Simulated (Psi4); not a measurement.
**TPSS/def2-TZVPP run of SO2 (sulfur dioxide)**

Aim: the vertical ionisation energy of SO2 (sulfur dioxide) at TPSS/def2-TZVPP, from 2 runs. 

The results are computed with Psi4 1.11.

4 further runs of the same task are left out: 4 that didn't finish.

**The experiment to reproduce.**

From NIST CCCBDB, for the gas: vertical ionisation energy 12.5 eV; dipole moment 1.63 D.

How close the calculation comes is told below.

### Step 1. The system as given

SO2 has 3 atoms, charge 0, and is taken as a singlet. As SMILES, `O=S=O`. Geometry: relaxed at PBE0-D4/def2-TZVP.

Bond lengths: O1–S2 1.431 Å, S2–O3 1.431 Å. Angles: O1–S2–O3 118.9°.

### Step 2. The energy at TPSS/def2-TZVPP

Input file job.py:

```python
import psi4

psi4.set_memory(2200000000)
psi4.set_num_threads(1)
psi4.core.set_output_file('run.log', False)

m = psi4.geometry("""
0 1
O
S 1 1.4312
O 2 1.431201 1 118.89286
symmetry c1
no_reorient
no_com
""")

psi4.set_options({
    'basis': 'def2-TZVPP',
    'puream': True,
    'e_convergence': 1e-09,
    'd_convergence': 1e-08,
    'scf_type': 'pk',
    'dft_radial_points': 99,
    'dft_spherical_points': 590,
})

result, w = psi4.energy('tpss', molecule=m, return_wfn=True)
psi4.oeprop(w, 'LOWDIN_CHARGES', 'QUADRUPOLE', 'MAYER_INDICES')
print(f'total energy {result:.8f} hartree = {result * 27.211386:.5f} eV')
```

Run with:

```console
$ python job.py
```

run.log:

```text
[...]
  Running in c1 symmetry.
[...]
  Nuclear repulsion =  108.393819598477336
[...]
  Multiplicity = 1
[...]
  Nalpha       = 16
  Nbeta        = 16
[...]
    Number of basis functions: 104
[...]
   @RKS iter   1:  -548.44957565873858    2.94201e-01   9.11366e-03 DIIS/ADIIS
[...]
   @RKS iter  11:  -548.75189775405011   -1.47793e-12   2.09398e-09 DIIS
[...]
    Orbital Energies [Eh]
    ---------------------
    Doubly Occupied:
       1A    -88.518665     2A    -18.939127     3A    -18.939115
       4A     -7.882212     5A     -5.862426     6A     -5.860636
       7A     -5.855724     8A     -1.077225     9A     -0.988045
      10A     -0.584275    11A     -0.455707    12A     -0.446864
      13A     -0.445077    14A     -0.343658    15A     -0.320471
      16A     -0.294621
[...]
  @RKS Final Energy:  -548.75189775405011
   => Energetics <=
    Nuclear Repulsion Energy =            108.3938195984773358
    One-Electron Energy =                -971.3733532044747108
    Two-Electron Energy =                 357.1860041965866799
    DFT Exchange-Correlation Energy =     -42.9583683446394033
    Empirical Dispersion Energy =           0.0000000000000000
    VV10 Nonlocal Energy =                  0.0000000000000000
    Total Energy =                       -548.7518977540501055
[...]
 Multipole Moments:
 ------------------------------------------------------------------------------------
     Multipole            Electronic (a.u.)      Nuclear  (a.u.)        Total (a.u.)
 ------------------------------------------------------------------------------------
 L = 1.  Multiply by 2.5417464519 to convert [e a0] to [Debye]
 Dipole X            :         -0.5161186           -0.0052594           -0.5213779
 Dipole Y            :         -0.3046654           -0.0031046           -0.3077700
 Dipole Z            :          0.0000000            0.0000000            0.0000000
 Magnitude           :                                                    0.6054398
 L = 2.  Multiply by 1.3450342976 to convert [e a0^2] to [Debye ang]
 Quadrupole XX       :        -51.1240397           33.6424107          -17.4816290
 Quadrupole XY       :         32.6553404          -31.3746037            1.2807367
[...]
```

Standard output:

```text
total energy -548.75189775 hartree = -14932.29971 eV
```

Run time: 53 s. Hardware: 1 thread of Intel Xeon at 2.50GHz (Skylake/Cascade Lake), shared host; peak memory 0.95 GiB.

### Step 3. The doublet cation, same level

Input file job.json:

```json
{
  "schema_name": "qcschema_input",
  "schema_version": 1,
  "molecule": {
    "schema_name": "qcschema_molecule",
    "schema_version": 2,
    "symbols": ["O", "S", "O"],
    "geometry": [-1.84138693, 1.2205741, -0.86834805, 0.50931899, 0.67535032, 0.35298194, 1.33206795, -1.89592443, 0.51536611],
    "molecular_charge": 1,
    "molecular_multiplicity": 2,
    "fix_symmetry": "c1",
    "fix_com": true,
    "fix_orientation": true
  },
  "driver": "energy",
  "model": {
    "method": "tpss",
    "basis": "def2-TZVPP"
  },
  "keywords": {
    "reference": "uks",
    "puream": true,
    "e_convergence": 1e-09,
    "d_convergence": 1e-08,
    "scf_type": "pk",
    "dft_radial_points": 99,
    "dft_spherical_points": 590,
    "maxiter": 100,
    "scf_properties": ["WIBERG_LOWDIN_INDICES", "LOWDIN_CHARGES", "MAYER_INDICES"]
  }
}
```

Run with:

```console
$ psi4 --qcschema job.json -n 1 --memory 2200MB
```

stdout:

```text
[...]
  Running in c1 symmetry.
[...]
  Nuclear repulsion =  108.393821819493866
[...]
  Multiplicity = 2
[...]
  Nalpha       = 16
  Nbeta        = 15
[...]
    Number of basis functions: 104
[...]
   @UKS iter   1:  -548.04565875932292    6.98128e-01   7.99192e-03 ADIIS/DIIS
[...]
   @UKS iter  13:  -548.30913233090428   -8.64020e-12   5.17693e-09 DIIS
[...]
   @S^2 Observed:                7.555519020E-01
[...]
    Orbital Energies [Eh]
    ---------------------
    Alpha Occupied:
       1A    -88.875062     2A    -19.305613     3A    -19.305600
       4A     -8.238373     5A     -6.217618     6A     -6.215836
       7A     -6.214819     8A     -1.423612     9A     -1.337277
      10A     -0.924905    11A     -0.787143    12A     -0.776689
      13A     -0.775794    14A     -0.668613    15A     -0.653922
      16A     -0.651120
    Alpha Virtual:
      17A     -0.478911    18A     -0.295448    19A     -0.267971
      20A     -0.052592    21A     -0.042370    22A      0.002634
      23A      0.008901    24A      0.010484    25A      0.031368
[...]
  @UKS Final Energy:  -548.30913233090428
   => Energetics <=
    Nuclear Repulsion Energy =            108.3938218194938656
    One-Electron Energy =                -960.4596531352635793
    Two-Electron Energy =                 346.3263801619556261
    DFT Exchange-Correlation Energy =     -42.5696811770901391
    Empirical Dispersion Energy =           0.0000000000000000
    VV10 Nonlocal Energy =                  0.0000000000000000
    Total Energy =                       -548.3091323309042764
[...]
 Multipole Moments:
 ------------------------------------------------------------------------------------
     Multipole            Electronic (a.u.)      Nuclear  (a.u.)        Total (a.u.)
 ------------------------------------------------------------------------------------
 L = 1.  Multiply by 2.5417464519 to convert [e a0] to [Debye]
 Dipole X            :         -3.6009947            4.0745520            0.4735573
 Dipole Y            :         -4.7748720            5.4028025            0.6279305
 Dipole Z            :         -2.4956581            2.8238555            0.3281974
 Magnitude           :                                                    0.8522129
[...]
```

The result, in JSON:

```text
{
 "driver": "energy",
 "model": {
  "method": "tpss",
  "basis": "def2-TZVPP"
 },
 "success": true,
 "return_result": -548.3091323309043,
 "properties": {
  "calcinfo_nbasis": 104,
  "calcinfo_nmo": 104,
  "calcinfo_nalpha": 16,
  "calcinfo_nbeta": 15,
  "calcinfo_natom": 3,
  "nuclear_repulsion_energy": 108.39382181949387,
  "return_energy": -548.3091323309043,
  "scf_one_electron_energy": -960.4596531352636,
  "scf_two_electron_energy": 346.3263801619556,
  "scf_xc_energy": -42.56968117709014,
  "scf_dipole_moment": [0.47355734080356005, 0.6279304819849099, 0.3281973855005571],
  "scf_total_energy": -548.3091323309043,
  "scf_iterations": 13
 }
}
```

Run time: 85 s. Hardware: 1 thread of Intel Xeon at 2.50GHz (Skylake/Cascade Lake), shared host; peak memory 0.96 GiB.

### Step 4. Outcome

At TPSS/def2-TZVPP:

| quantity | value |
| --- | --- |
| singlet SO2: total energy | -548.75190 Eh |
| singlet SO2: dipole moment | 1.54 D |
| singlet SO2: HOMO energy | -8.02 eV |
| singlet SO2: LUMO energy | -4.21 eV |
| singlet SO2: HOMO–LUMO gap | 3.80 eV |
| doublet cation: total energy | -548.30913 Eh |
| doublet cation: HOMO energy (highest over α and β) | -17.28 eV |
| doublet cation: LUMO energy (lowest over α and β) | -16.10 eV |
| doublet cation: ⟨S²⟩ | 0.756 |
| vertical ionisation energy (to the doublet cation) | 12.048 eV |

Removing an electron at fixed nuclei costs 12.05 eV (1162 kJ/mol). −ε(HOMO) before ionisation, 8.02 eV, is 4.03 eV below this ionisation energy. The measured vertical value is 12.50 eV (NIST CCCBDB): this level is 0.45 eV (4 %) too low. At TPSS/def2-TZVPP: The measured dipole moment is 1.63 D (NIST CCCBDB); the computed value is 0.09 D (6 %) too low.
